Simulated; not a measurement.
**Question.** CuI (zinc blende, space group No. 216) is relaxed with PBEsol in a plane-wave PAW code. What lattice parameters of the conventional cell result?

**Answer.** a = 5.939 Å.

**Question.** Is it a metal or does it have a gap at this level?

**Answer.** A gap of 1.17 eV, direct.

Measured, for comparison: gap (eV) 3.12 [temperature not stated; as given in arXiv:2211.14644] against 1.17 (1.00 with spin–orbit coupling); HSE06 2.76; a (Å) 6.053 [temperature not stated; as given in arXiv:2305.18931] against 5.939. The calculation is for a static lattice.

Space group F-43m (zinc blende). The PBEsol relaxation kept the symmetry of its start. The run is not spin-polarised. Spin–orbit coupling is left out wherever it is not named.

Potentials: the earlier of the program's two PAW sets. The files were generated under PBE; for other functionals the program regenerates the frozen cores, and for LDA and PBEsol the local potential too.
